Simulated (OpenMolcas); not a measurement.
# MN15/6-31G(d) (Cholesky decomposition, spherical functions) run of P2 (diphosphorus)

What is the vertical ionisation energy of P2 (diphosphorus) at MN15/6-31G* (Cholesky decomposition, spherical functions)? 

The results are computed with OpenMolcas 26.06.

**Experimental background.**

NIST CCCBDB quotes, for the gas: vertical ionisation energy 10.62 eV.

The results are compared with them further down.

**1. Starting point**

The species is P2 (2 atoms), meant as a singlet with charge 0. SMILES: `P#P`. The bond length is the measured one.

Bond lengths: P1–P2 1.893 Å.

**2. A single-point energy at MN15/6-31G(d) (Cholesky decomposition, spherical functions)**

job.input

```
&gateway
  baslib = $CurrDir
  coord
  2
  bohr
  P      0.00000000     0.00000000     0.00000000
  P      0.00000000     0.00000000     3.57800744
  basis = 6-31Gs
  group = NoSym

&seward
  high

&scf
  ksdft = 2
  1.0 HYB_MGGA_X_MN15
  1.0 MGGA_C_MN15
  prorbitals = 0
```

The basis set 6-31G* is read from a file made from the Basis Set Exchange's data (not shown).

Started as:

```console
$ export MOLCAS_MEM=1860
$ pymolcas job.input > job.log
```

The program printed:

```text
--- Start Module: gateway ---
[...]
--- Stop Module: gateway /rc=_RC_ALL_IS_WELL_ ---
--- Start Module: seward ---
[...]
      Basis functions           36
--- Stop Module: seward /rc=_RC_ALL_IS_WELL_ ---
--- Start Module: scf ---
[...]
       Convergence after   9 Iterations
[...]
::    Total KS-DFT energy                            -682.3673211760
[...]
      Total spin, S                                     0.0000000000
[...]
      Total electronic charge=   30.000000
      Total            charge=   -0.000000
[...]
      Dipole Moment (debye):
      Origin of the operator (angstrom)=    0.0000    0.0000    0.9467
                   X= -1.4968E-15               Y=  7.6763E-16               Z=  1.9338E-06           Total=  1.9338E-06
      Quadrupole Moment (debye*angstrom):
[...]
--- Stop Module: scf /rc=_RC_ALL_IS_WELL_ ---
[...]
```

Run time: 2.2 s. Hardware: 1 thread of Arm Neoverse V2, shared host; peak memory 0.092 GiB.

**3. The doublet cation at the same level**

job.inp

```
&gateway
  baslib=$CurrDir
  coord
  2
  bohr
  P      0.00000000     0.00000000     0.00000000
  P      0.00000000     0.00000000     3.57800744
  basis=6-31Gs
  group=NoSym

&seward
  high

&scf
  uhf
  charge=1
  spin=2
  ksdft=2
  1.0 HYB_MGGA_X_MN15
  1.0 MGGA_C_MN15
  prorbitals=0
```

The basis set 6-31G* is read from a file made from the Basis Set Exchange's data (not shown).

Started as:

```console
$ export MOLCAS_MEM=1860
$ pymolcas job.inp > job.log
```

The program printed:

```text
--- Start Module: gateway ---
[...]
--- Stop Module: gateway /rc=_RC_ALL_IS_WELL_ ---
--- Start Module: seward ---
[...]
      Basis functions           36
--- Stop Module: seward /rc=_RC_ALL_IS_WELL_ ---
--- Start Module: scf ---
[...]
       Convergence after  17 Iterations
[...]
::    Total KS-DFT energy                            -681.9803259207
[...]
      Total spin, S                                     0.5009780080
[...]
      Total electronic charge=   29.000000
      Total            charge=    1.000000
[...]
      Dipole Moment (debye):
      Origin of the operator (angstrom)=    0.0000    0.0000    0.9467
                   X=  1.4338E-15               Y=  6.7020E-15               Z=  4.9372E-07           Total=  4.9372E-07
      Center of Charge (angstrom)
[...]
--- Stop Module: scf /rc=_RC_ALL_IS_WELL_ ---
[...]
```

It took 3.9 s on 1 thread of Arm Neoverse V2, shared host; peak memory 0.092 GiB.

**4. Summary of results**

Level: MN15/6-31G* (Cholesky decomposition, spherical functions).

| quantity | value |
| --- | --- |
| singlet P2: total energy | -682.36732 Eh |
| singlet P2: dipole moment | 0.00 D |
| singlet P2: HOMO energy | -8.61 eV |
| singlet P2: LUMO energy | -1.94 eV |
| singlet P2: HOMO–LUMO gap | 6.67 eV |
| doublet cation: total energy | -681.98033 Eh |
| doublet cation: HOMO energy (highest over α and β) | -15.81 eV |
| doublet cation: LUMO energy (lowest over α and β) | -12.28 eV |
| doublet cation: ⟨S²⟩ | 0.752 |
| vertical ionisation energy (to the doublet cation) | 10.531 eV |

In words: This program's gradients are faulty for this kind of reference, so any forces in the log (doublet cation) can't be trusted; the energy can. Removing an electron at fixed nuclei costs 10.53 eV (243 kcal/mol). −ε(HOMO) before ionisation, 8.61 eV, is 1.92 eV below this ionisation energy. The measured vertical value is 10.62 eV (NIST CCCBDB): this level is 0.09 eV (0.8 %) too low.
